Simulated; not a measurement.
# SiF+ (singlet): inputs that go wrong

1 input is run for SiF+ (singlet) as typed; the log has to tell whether the result can be used and what must change.

Computed with an electronic-structure code, Gaussian basis. Level: the settings change from run to run.

21 further runs of the same task are left out: 7 for a known fault of the program, 5 that didn't finish, 9 set aside as unsound or not needed.

### Step 1. What is computed

The geometry is a PBE0/def2-TZVP stationary point (not a proven minimum) of the parent state, kept for this charge and spin.

2 atoms, charge 1, spin multiplicity 1.

Atoms are counted from 1 here; the program's logs count them from 0.

Bond lengths: Si1–F2 1.555 Å.

### Step 2. Input 1

Input file in.yaml:

```yaml
crystal:
  periodic: [false, false, false]
  atoms:
    - {symbol: Si, position_ang: [0.000000, 0.000000, 0.000000]}
    - {symbol: F, position_ang: [0.000000, 0.000000, 1.554800]}
basis:
  gaussian: {orbitals: cc-pVTZ}
total_charge: 1
correlation: {active_space: {ras: {orbitals: [5, 0, 53], electrons: 30, max_holes: 2, max_particles: 2}, fixed_orbitals: true}}
```

Launch:

```
> dft run in.yaml --threads 1 --pin off --events-out ev --progress --plain --max-ram 2393MiB
```

Standard output:

```text
Functional definition: HF
  name "HF"
  cite "Fock, Z. Phys. 61, 126 (1930) doi:10.1007/BF01340294"
  parent pbe
  exchange = exact_x
  correlation = 0
395 factors; integrals over basis functions are off by at most 1.1e-3 eV
mean field evaluation 1: about -10554.1765 eV, gradient 7.3e1 eV
mean field evaluation 2: about -10554.1827 eV, gradient 7.3e1 eV
mean field evaluation 4: about -10562.2386 eV, gradient 3.3e0 eV
mean field evaluation 8: about -10562.2821 eV, gradient 3.5e-4 eV
mean field -10562.28214010 eV, -388.1567092765 hartree, gradient 3.0e-6 eV, S^2 0.000000; 0 other end points of the search recorded, 0 dependent functions left out
reference -10562.28214010 eV, -388.1567092765 hartree; 11, 11 occupied and 53, 53 virtual orbitals, 395 factors
Error: 30 electrons in 58 orbitals form no window around the highest filled level of the reference
```

It took 0.76 s on 1 thread of Intel Xeon at 2.50GHz, shared host.

**Diagnosis.** The run stopped with an error. The electron count of the restricted space is wrong. Fix: count the correlated electrons again.

### Step 3. Summary

```
input         level                ended                                                cause    time
    1  CISD/cc-pVTZ  stopped by an error  the electron count of the restricted space is wrong  0.76 s
```

1 stopped by an error.
